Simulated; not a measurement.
**AlH₃+ (doublet): from Hartree-Fock to the top rungs at angle H2–Al1–H3 = 103.0°, aug-cc-pVDZ**

How much of the correlation energy of AlH₃+ (doublet) does each wave-function method recover here?

Program: an electronic-structure code, Gaussian basis. Level of theory: aug-cc-pVDZ, core rule «outside noble gas», up to 5 orbitals frozen. These are calculated values, not measurements.

To be run: UHF; CCSD(T) on ROHF; CCSD(T) on UHF; BCCD(T) on ROHF; CISD; CCSDT(Q) on ROHF; CCSDT(Q) on UHF; CASSCF and MRCISD+Q, 3 electrons in 3 orbitals; CASSCF and NEVPT2, 3 electrons in 3 orbitals; CASSCF and MRCISD+Q, 5 electrons in 7 orbitals; CASSCF and NEVPT2, 5 electrons in 7 orbitals; Full CI.

11 further runs of the same task are left out: 4 for a known fault of the program, 5 that didn't finish, 2 set aside as unsound or not needed.

**1. The system**

The geometry derives from a PBE0/def2-TZVP stationary point (not a proven minimum). One angle is set to the value named; bond lengths are kept.

4 atoms, charge 1, spin multiplicity 2.

Atoms are counted from 1 here; the program's logs count them from 0.

Bond lengths: Al1–H2 1.560 Å, Al1–H3 1.560 Å. Angles: H2–Al1–H3 103.0°.

Geometry (Å):

```xyz
4
charge 1, multiplicity 2
Al    0.0000    0.0032    0.0000
H     0.0000    0.9746   -1.2212
H     0.0000    0.9746    1.2212
H     0.0000   -2.0359    0.0000
```

In the tables R marks a restricted open-shell determinant and U an unrestricted one; 'pair' is the active space of 3 electrons in 3 orbitals; 'valence' is the active space of 5 electrons in 7 orbitals; energies count from the table's Hartree-Fock row.

**2. UHF**

The input, in.yaml:

```yaml
crystal:
  periodic: [false, false, false]
  atoms:
    - {symbol: Al, position_ang: [0.000000, 0.003240, 0.000000]}
    - {symbol: H, position_ang: [0.000000, 0.974601, -1.221167]}
    - {symbol: H, position_ang: [0.000000, 0.974600, 1.221167]}
    - {symbol: H, position_ang: [0.000000, -2.035932, 0.000000]}
basis:
  gaussian: {orbitals: aug-cc-pVDZ}
total_charge: 1
magnetization: {spin_polarized: true, initial_magnetization: 1}
hamiltonian: {xc: hf}
output: {orbitals: {seedname: orbitals}}
```

On the command line:

```console
dft run in.yaml --threads 1 --pin off --events-out ev --progress --plain --max-ram 2393MiB
```

Output:

```text
Functional definition: HF
  name "HF"
  cite "Fock, Z. Phys. 61, 126 (1930) doi:10.1007/BF01340294"
  parent pbe
  exchange = exact_x
  correlation = 0
627 factors; their error is unknown
mean field evaluation 1: about -6617.2303 eV, gradient 9.0e0 eV
mean field evaluation 2: about -6618.3685 eV, gradient 3.1e0 eV
mean field evaluation 4: about -6618.5916 eV, gradient 2.5e-1 eV
mean field evaluation 8: about -6618.8351 eV, gradient 1.0e-3 eV
mean field evaluation 16: about -6611.6913 eV, gradient 1.7e1 eV
mean field evaluation 32: about -6617.9154 eV, gradient 5.2e0 eV
mean field -6618.83505657 eV, -243.2377019213 hartree, gradient 2.5e-5 eV, S^2 0.758986; 2 other end points of the search recorded, 0 dependent functions left out
reference -6618.83505657 eV, -243.2377019213 hartree; 8, 7 occupied and 46, 47 virtual orbitals, 627 factors
Total energy: -6618.83505657 eV, -243.2377019213 hartree
```

It took 1 s on 1 thread of Arm Neoverse N1, shared host.

From the report: ⟨S²⟩ of the determinant 0.759 (pure doublet: 0.75).

**3. CCSD(T) on ROHF**

in.yaml: that of step 2 with these lines changed.

```diff
@@ -10,4 +10,4 @@
 total_charge: 1
-magnetization: {spin_polarized: true, initial_magnetization: 1}
-hamiltonian: {xc: hf}
-output: {orbitals: {seedname: orbitals}}
+magnetization: {spin_polarized: false, initial_magnetization: 1}
+correlation: {method: ccsd_t, electrons: outside_noble_gas}
+output: {forces: true}
```

The command is unchanged.

Output (excerpt; [...] marks lines left out):

```text
Functional definition: HF
  name "HF"
  cite "Fock, Z. Phys. 61, 126 (1930) doi:10.1007/BF01340294"
  parent pbe
[...]
522 factors; integrals over basis functions are off by at most 5.7e-4 eV
[...]
mean field -6618.81388188 eV, -243.2369237660 hartree, gradient 2.8e-6 eV, S^2 0.750000; 5 other end points of the search recorded, 0 dependent functions left out
[...]
determinant -6618.81388188 eV, -243.2369237660 hartree, with singles and doubles -6620.97410383 eV, -243.3163104584 hartree
determinant -6617.90613799 eV, -243.2035647931 hartree, with singles and doubles -6620.56406342 eV, -243.3012417511 hartree
determinant -6617.80362160 eV, -243.1997973852 hartree, with singles and doubles -6620.77385862 eV, -243.3089515827 hartree
determinant -6617.70968741 eV, -243.1963453675 hartree, with singles and doubles -6620.46206837 eV, -243.2974935021 hartree
[...]
5 core orbitals not correlated: weight in the atoms' cores, before any rotation towards them, 1.000 or more for the frozen orbitals, at most 0.000 for the correlated occupied ones
reference -6618.81388188 eV, -243.2369237660 hartree; 3, 2 occupied and 46, 47 virtual orbitals, 522 factors
second order -1.56073180 eV of doubles, -0.00777860 eV of singles
cycle   1  -2.14774426 eV  change    5.2e-7 eV  update   1.2e-6
perturbative correction -0.03211356 eV, -0.0011801516 hartree
[...]
Total energy: -6620.99373970 eV, -243.3170320633 hartree
Atom 0 at     0.000000     0.003240     0.000000 Å, force     0.000000     1.539152     0.000000 eV/Å
Atom 1 at     0.000000     0.974601    -1.221167 Å, force     0.000000    -0.807129    -1.204434 eV/Å
Atom 2 at     0.000000     0.974600     1.221167 Å, force    -0.000000    -0.807129     1.204434 eV/Å
Atom 3 at     0.000000    -2.035932     0.000000 Å, force    -0.000000     0.075106     0.000000 eV/Å
Dipole moment:    -0.000000    -0.713724    -0.000000 e Å
```

Run time: 13 s. Hardware: 1 thread of Arm Neoverse N1, shared host.

From the report: correlation -2.1799 eV; T1 0.032; largest double amplitude 0.06.

**4. CCSD(T) on UHF**

in.yaml: that of step 3 with these lines changed.

```diff
@@ -10,3 +10,3 @@
 total_charge: 1
-magnetization: {spin_polarized: false, initial_magnetization: 1}
+magnetization: {spin_polarized: true, initial_magnetization: 1}
 correlation: {method: ccsd_t, electrons: outside_noble_gas}
```

The command is unchanged.

Output (excerpt; [...] marks lines left out):

```text
Functional definition: HF
  name "HF"
  cite "Fock, Z. Phys. 61, 126 (1930) doi:10.1007/BF01340294"
  parent pbe
[...]
522 factors; integrals over basis functions are off by at most 5.7e-4 eV
[...]
mean field -6618.83548456 eV, -243.2377176498 hartree, gradient 2.5e-6 eV, S^2 0.758986; 5 other end points of the search recorded, 0 dependent functions left out
determinant -6618.83548456 eV, -243.2377176498 hartree, with singles and doubles -6620.97669014 eV, -243.3164055034 hartree
determinant -6618.11415081 eV, -243.2112091233 hartree, with singles and doubles -6620.49052638 eV, -243.2985393147 hartree
determinant -6618.83548456 eV, -243.2377176498 hartree, with singles and doubles -6620.96229269 eV, -243.3158764071 hartree
determinant -6618.11415081 eV, -243.2112091233 hartree, with singles and doubles -6620.46894032 eV, -243.2977460418 hartree
5 core orbitals not correlated: weight in the atoms' cores, before any rotation towards them, 1.000 or more for the frozen orbitals, at most 0.000 for the correlated occupied ones
reference -6618.83548456 eV, -243.2377176498 hartree; 3, 2 occupied and 46, 47 virtual orbitals, 522 factors
second order -1.55527716 eV of doubles, -0.00000000 eV of singles
cycle   1  -2.12681053 eV  change   -2.4e-6 eV  update   3.7e-6
[...]
cycle   5  -2.12681332 eV  change   -4.6e-8 eV  update   1.7e-7
perturbative correction -0.03157327 eV, -0.0011602961 hartree
[...]
Total energy: -6620.99387115 eV, -243.3170368938 hartree
Atom 0 at     0.000000     0.003240     0.000000 Å, force    -0.000000     1.538124     0.000000 eV/Å
Atom 1 at     0.000000     0.974601    -1.221167 Å, force     0.000000    -0.806977    -1.204711 eV/Å
Atom 2 at     0.000000     0.974600     1.221167 Å, force     0.000000    -0.806978     1.204711 eV/Å
Atom 3 at     0.000000    -2.035932     0.000000 Å, force    -0.000000     0.075831     0.000000 eV/Å
Dipole moment:     0.000000    -0.713610    -0.000000 e Å
```

It took 8.5 s on 1 thread of Arm Neoverse N1, shared host.

From the report: ⟨S²⟩ of the determinant 0.759 (pure doublet: 0.75); correlation -2.1584 eV; T1 0.023; largest double amplitude 0.06.

**5. BCCD(T) on ROHF**

in.yaml: that of step 4 with these lines changed.

```diff
@@ -10,4 +10,3 @@
 total_charge: 1
-magnetization: {spin_polarized: true, initial_magnetization: 1}
-correlation: {method: ccsd_t, electrons: outside_noble_gas}
-output: {forces: true}
+magnetization: {spin_polarized: false, initial_magnetization: 1}
+correlation: {method: bccd_t, electrons: outside_noble_gas}
```

The command is unchanged.

Output (excerpt; [...] marks lines left out):

```text
Functional definition: HF
  name "HF"
  cite "Fock, Z. Phys. 61, 126 (1930) doi:10.1007/BF01340294"
  parent pbe
[...]
522 factors; integrals over basis functions are off by at most 5.7e-4 eV
[...]
mean field -6618.81388188 eV, -243.2369237660 hartree, gradient 2.8e-6 eV, S^2 0.750000; 5 other end points of the search recorded, 0 dependent functions left out
[...]
determinant -6618.81388188 eV, -243.2369237660 hartree, with singles and doubles -6620.97410383 eV, -243.3163104584 hartree
determinant -6617.90613799 eV, -243.2035647931 hartree, with singles and doubles -6620.56406342 eV, -243.3012417511 hartree
determinant -6617.80362160 eV, -243.1997973852 hartree, with singles and doubles -6620.77385862 eV, -243.3089515827 hartree
determinant -6617.70968741 eV, -243.1963453675 hartree, with singles and doubles -6620.46206837 eV, -243.2974935021 hartree
[...]
determinant -6617.90613799 eV, -243.2035647931 hartree, with singles and doubles -6620.44231113 eV, -243.2967674371 hartree
determinant -6617.80362160 eV, -243.1997973852 hartree, with singles and doubles -6620.94974816 eV, -243.3154154039 hartree
determinant -6617.70968741 eV, -243.1963453675 hartree, with singles and doubles -6620.46263198 eV, -243.2975142145 hartree
[...]
5 core orbitals not correlated: weight in the atoms' cores, before any rotation towards them, 1.000 or more for the frozen orbitals, at most 0.000 for the correlated occupied ones
reference -6618.81388188 eV, -243.2369237660 hartree; 3, 2 occupied and 46, 47 virtual orbitals, 522 factors
second order -1.56073180 eV of doubles, -0.00777860 eV of singles
cycle   1  -2.14936968 eV  change   -1.6e-3 eV  update   6.8e-3
[...]
cycle  10  -2.14579613 eV  change   -2.6e-7 eV  update   3.7e-6
perturbative correction -0.03383388 eV, -0.0012433720 hartree
Total energy: -6620.99351189 eV, -243.3170236914 hartree
```

Wall time 10 s (1 thread of Arm Neoverse N1, shared host).

From the report: correlation -2.1796 eV; largest double amplitude 0.06.

**6. CISD**

in.yaml: that of step 5 with these lines changed.

```diff
@@ -11,2 +11,2 @@
 magnetization: {spin_polarized: false, initial_magnetization: 1}
-correlation: {method: bccd_t, electrons: outside_noble_gas}
+correlation: {active_space: {ras: {orbitals: [2, 1, 46], electrons: 5, max_holes: 2, max_particles: 2}, fixed_orbitals: true}}
```

Same command.

Output:

```text
Functional definition: HF
  name "HF"
  cite "Fock, Z. Phys. 61, 126 (1930) doi:10.1007/BF01340294"
  parent pbe
  exchange = exact_x
  correlation = 0
522 factors; integrals over basis functions are off by at most 5.7e-4 eV
mean field evaluation 1: about -6617.4163 eV, gradient 1.0e1 eV
mean field evaluation 2: about -6617.4157 eV, gradient 1.0e1 eV
mean field evaluation 4: about -6618.7835 eV, gradient 1.7e0 eV
mean field evaluation 8: about -6618.8139 eV, gradient 9.3e-5 eV
mean field evaluation 16: about -6617.7097 eV, gradient 8.4e-3 eV
mean field evaluation 32: about -6617.7097 eV, gradient 8.4e-6 eV
mean field -6618.81388188 eV, -243.2369237660 hartree, gradient 2.8e-6 eV, S^2 0.750000; 4 other end points of the search recorded, 0 dependent functions left out
reference -6618.81388188 eV, -243.2369237660 hartree; 8, 7 occupied and 46, 47 virtual orbitals, 522 factors
state -6620.90869041 eV, -243.3139065593 hartree
Total energy: -6620.90869041 eV, -243.3139065593 hartree
```

It took 2.4 s on 1 thread of Arm Neoverse N1, shared host.

From the report: 6,976 determinants.

**7. CCSDT(Q) on ROHF**

in.yaml: that of step 6 with these lines changed.

```diff
@@ -11,2 +11,2 @@
 magnetization: {spin_polarized: false, initial_magnetization: 1}
-correlation: {active_space: {ras: {orbitals: [2, 1, 46], electrons: 5, max_holes: 2, max_particles: 2}, fixed_orbitals: true}}
+correlation: {method: ccsdt_q, electrons: outside_noble_gas}
```

The command is unchanged.

Output (excerpt; [...] marks lines left out):

```text
Functional definition: HF
  name "HF"
  cite "Fock, Z. Phys. 61, 126 (1930) doi:10.1007/BF01340294"
  parent pbe
[...]
910 factors; integrals over basis functions are off by at most 2.2e-7 eV
[...]
mean field -6618.81390764 eV, -243.2369247127 hartree, gradient 2.9e-6 eV, S^2 0.750000; 5 other end points of the search recorded, 0 dependent functions left out
[...]
determinant -6618.81390764 eV, -243.2369247127 hartree, with singles and doubles -6620.97413055 eV, -243.3163114401 hartree
determinant -6617.90616518 eV, -243.2035657925 hartree, with singles and doubles -6620.56409082 eV, -243.3012427581 hartree
determinant -6617.80364775 eV, -243.1997983465 hartree, with singles and doubles -6620.77388465 eV, -243.3089525393 hartree
determinant -6617.70971335 eV, -243.1963463210 hartree, with singles and doubles -6620.46208922 eV, -243.2974942684 hartree
[...]
determinant -6617.90616518 eV, -243.2035657925 hartree, with singles and doubles -6620.44233046 eV, -243.2967681475 hartree
determinant -6617.80364775 eV, -243.1997983465 hartree, with singles and doubles -6620.94977187 eV, -243.3154162752 hartree
determinant -6617.70971335 eV, -243.1963463210 hartree, with singles and doubles -6620.46265241 eV, -243.2975149652 hartree
[...]
5 core orbitals not correlated: weight in the atoms' cores, before any rotation towards them, 1.000 or more for the frozen orbitals, at most 0.000 for the correlated occupied ones
reference -6618.81390764 eV, -243.2369247127 hartree; 3, 2 occupied and 46, 47 virtual orbitals, 910 factors
second order -1.56073878 eV of doubles, -0.00777860 eV of singles
cycle   1  -1.93733816 eV  change   -3.7e-1 eV  update   5.8e-2
[...]
cycle  17  -2.19364079 eV  change   -7.2e-8 eV  update   4.0e-7
perturbative correction -0.00045440 eV, -0.0000166988 hartree
Total energy: -6621.00800283 eV, -243.3175562235 hartree
```

Run time: 40 s. Hardware: 1 thread of Arm Neoverse N1, shared host; peak memory 0.31 GiB.

From the report: correlation -2.1941 eV; T1 0.034; largest double amplitude 0.06.

**8. CCSDT(Q) on UHF**

in.yaml: that of step 7 with these lines changed.

```diff
@@ -10,3 +10,3 @@
 total_charge: 1
-magnetization: {spin_polarized: false, initial_magnetization: 1}
+magnetization: {spin_polarized: true, initial_magnetization: 1}
 correlation: {method: ccsdt_q, electrons: outside_noble_gas}
```

Launched as before.

Output (excerpt; [...] marks lines left out):

```text
Functional definition: HF
  name "HF"
  cite "Fock, Z. Phys. 61, 126 (1930) doi:10.1007/BF01340294"
  parent pbe
[...]
910 factors; integrals over basis functions are off by at most 2.2e-7 eV
[...]
mean field -6618.83551031 eV, -243.2377185961 hartree, gradient 2.5e-6 eV, S^2 0.758986; 5 other end points of the search recorded, 0 dependent functions left out
determinant -6618.83551031 eV, -243.2377185961 hartree, with singles and doubles -6620.97671780 eV, -243.3164065200 hartree
determinant -6618.11417821 eV, -243.2112101304 hartree, with singles and doubles -6620.49055357 eV, -243.2985403142 hartree
determinant -6618.83551031 eV, -243.2377185961 hartree, with singles and doubles -6620.96231395 eV, -243.3158771882 hartree
determinant -6618.11417821 eV, -243.2112101304 hartree, with singles and doubles -6620.46896088 eV, -243.2977467972 hartree
5 core orbitals not correlated: weight in the atoms' cores, before any rotation towards them, 1.000 or more for the frozen orbitals, at most 0.000 for the correlated occupied ones
reference -6618.83551031 eV, -243.2377185961 hartree; 3, 2 occupied and 46, 47 virtual orbitals, 910 factors
second order -1.55528410 eV of doubles, -0.00000000 eV of singles
cycle   1  -1.92273116 eV  change   -3.7e-1 eV  update   5.7e-2
[...]
cycle  17  -2.17210165 eV  change   -2.4e-7 eV  update   4.4e-7
perturbative correction -0.00058231 eV, -0.0000213997 hartree
Total energy: -6621.00819427 eV, -243.3175632591 hartree
```

It took 32 s on 1 thread of Arm Neoverse N1, shared host; peak memory 0.3 GiB.

From the report: ⟨S²⟩ of the determinant 0.759 (pure doublet: 0.75); correlation -2.1727 eV; T1 0.025; largest double amplitude 0.06.

**9. CASSCF and MRCISD+Q, 3 electrons in 3 orbitals**

in.yaml: that of step 8 with these lines changed.

```diff
@@ -10,3 +10,3 @@
 total_charge: 1
-magnetization: {spin_polarized: true, initial_magnetization: 1}
-correlation: {method: ccsdt_q, electrons: outside_noble_gas}
+magnetization: {spin_polarized: false, initial_magnetization: 1}
+correlation: {method: fic_mrcisd_q, electrons: outside_noble_gas, active_space: {window: {electrons: 3, orbitals: 3}}}
```

Launched as before.

Output (excerpt; [...] marks lines left out):

```text
Functional definition: HF
  name "HF"
  cite "Fock, Z. Phys. 61, 126 (1930) doi:10.1007/BF01340294"
  parent pbe
[...]
522 factors; integrals over basis functions are off by at most 5.7e-4 eV
[...]
mean field -6618.81388188 eV, -243.2369237660 hartree, gradient 2.8e-6 eV, S^2 0.750000; 4 other end points of the search recorded, 0 dependent functions left out
reference -6618.81388188 eV, -243.2369237660 hartree; 8, 7 occupied and 46, 47 virtual orbitals, 522 factors
state -6619.35077675 eV, -243.2566542885 hartree
contracted CI cycle   1: correlation 0.00000000 eV, 0.0000000000 hartree, residual 8.84e0 eV
contracted CI cycle   2: correlation -1.49887559 eV, -0.0550826620 hartree, residual 1.80e0 eV
contracted CI cycle   3: correlation -1.57119939 eV, -0.0577405126 hartree, residual 6.42e-1 eV
contracted CI cycle   4: correlation -1.58308977 eV, -0.0581774761 hartree, residual 3.16e-1 eV
contracted CI cycle   5: correlation -1.58715188 eV, -0.0583267559 hartree, residual 1.99e-1 eV
contracted CI cycle   6: correlation -1.58846342 eV, -0.0583749540 hartree, residual 1.06e-1 eV
contracted CI cycle   7: correlation -1.58877846 eV, -0.0583865314 hartree, residual 4.61e-2 eV
contracted CI cycle   8: correlation -1.58883458 eV, -0.0583885940 hartree, residual 2.06e-2 eV
contracted CI cycle   9: correlation -1.58884604 eV, -0.0583890149 hartree, residual 8.58e-3 eV
contracted CI cycle  10: correlation -1.58884812 eV, -0.0583890916 hartree, residual 3.97e-3 eV
contracted CI cycle  11: correlation -1.58884849 eV, -0.0583891052 hartree, residual 1.45e-3 eV
contracted CI cycle  12: correlation -1.58884854 eV, -0.0583891069 hartree, residual 4.63e-4 eV
state -6619.35077675 eV, -243.2566542885 hartree; corrected -6621.01990802 eV, -243.3179937311 hartree
Total energy: -6621.01990802 eV, -243.3179937311 hartree
```

Wall time 3.8 s (1 thread of Arm Neoverse N1, shared host).

From the report: 9 determinants; active occupations 1.95, 1.00, 0.05.

**10. CASSCF and NEVPT2, 3 electrons in 3 orbitals**

in.yaml: that of step 9 with these lines changed.

```diff
@@ -11,2 +11,2 @@
 magnetization: {spin_polarized: false, initial_magnetization: 1}
-correlation: {method: fic_mrcisd_q, electrons: outside_noble_gas, active_space: {window: {electrons: 3, orbitals: 3}}}
+correlation: {method: sc_nevpt2, electrons: outside_noble_gas, active_space: {window: {electrons: 3, orbitals: 3}}}
```

Launched as before.

Output:

```text
Functional definition: HF
  name "HF"
  cite "Fock, Z. Phys. 61, 126 (1930) doi:10.1007/BF01340294"
  parent pbe
  exchange = exact_x
  correlation = 0
522 factors; integrals over basis functions are off by at most 5.7e-4 eV
mean field evaluation 1: about -6617.4163 eV, gradient 1.0e1 eV
mean field evaluation 2: about -6617.4157 eV, gradient 1.0e1 eV
mean field evaluation 4: about -6618.7835 eV, gradient 1.7e0 eV
mean field evaluation 8: about -6618.8139 eV, gradient 9.3e-5 eV
mean field evaluation 16: about -6617.7097 eV, gradient 8.4e-3 eV
mean field evaluation 32: about -6617.7097 eV, gradient 8.4e-6 eV
mean field -6618.81388188 eV, -243.2369237660 hartree, gradient 2.8e-6 eV, S^2 0.750000; 4 other end points of the search recorded, 0 dependent functions left out
reference -6618.81388188 eV, -243.2369237660 hartree; 8, 7 occupied and 46, 47 virtual orbitals, 522 factors
state -6619.35077675 eV, -243.2566542885 hartree
state -6619.35077675 eV, -243.2566542885 hartree; corrected -6620.46575496 eV, -243.2976289819 hartree
Total energy: -6620.46575496 eV, -243.2976289819 hartree
```

Wall time 3.4 s (1 thread of Arm Neoverse N1, shared host).

From the report: 9 determinants; active occupations 1.95, 1.00, 0.05.

**11. CASSCF and MRCISD+Q, 5 electrons in 7 orbitals**

in.yaml: that of step 10 with these lines changed.

```diff
@@ -11,2 +11,2 @@
 magnetization: {spin_polarized: false, initial_magnetization: 1}
-correlation: {method: sc_nevpt2, electrons: outside_noble_gas, active_space: {window: {electrons: 3, orbitals: 3}}}
+correlation: {method: fic_mrcisd_q, electrons: outside_noble_gas, active_space: {window: {electrons: 5, orbitals: 7}, shells: [{species: Al, l: s, shell: 3}, {species: Al, l: p, shell: 3}, {species: H, l: s, shell: 1}]}}
```

The command is unchanged.

Output (excerpt; [...] marks lines left out):

```text
Functional definition: HF
  name "HF"
  cite "Fock, Z. Phys. 61, 126 (1930) doi:10.1007/BF01340294"
  parent pbe
[...]
910 factors; integrals over basis functions are off by at most 2.2e-7 eV
[...]
mean field -6618.81390764 eV, -243.2369247127 hartree, gradient 2.9e-6 eV, S^2 0.750000; 4 other end points of the search recorded, 0 dependent functions left out
reference -6618.81390764 eV, -243.2369247127 hartree; 8, 7 occupied and 46, 47 virtual orbitals, 910 factors
state -6620.10110952 eV, -243.2842285092 hartree
contracted CI cycle   1: correlation 0.00000000 eV, 0.0000000000 hartree, residual 7.06e0 eV
contracted CI cycle   2: correlation -0.82923599 eV, -0.0304738607 hartree, residual 1.66e0 eV
contracted CI cycle   3: correlation -0.87404299 eV, -0.0321204874 hartree, residual 4.59e-1 eV
contracted CI cycle   4: correlation -0.87689709 eV, -0.0322253737 hartree, residual 1.14e-1 eV
contracted CI cycle   5: correlation -0.87707982 eV, -0.0322320889 hartree, residual 2.87e-2 eV
contracted CI cycle   6: correlation -0.87709150 eV, -0.0322325181 hartree, residual 7.05e-3 eV
contracted CI cycle   7: correlation -0.87709220 eV, -0.0322325440 hartree, residual 1.61e-3 eV
contracted CI cycle   8: correlation -0.87709224 eV, -0.0322325454 hartree, residual 3.81e-4 eV
state -6620.10110952 eV, -243.2842285092 hartree; corrected -6620.99567641 eV, -243.3171032360 hartree
Total energy: -6620.99567641 eV, -243.3171032360 hartree
Checks for a lower state left out: starts, orbital_swaps
```

It took 4 s on 1 thread of Arm Neoverse N1, shared host.

From the report: 196 determinants; active occupations 1.96, 1.94, 1.00, 0.05, 0.03, 0.01, 0.01.

[end of part 1 of 2]
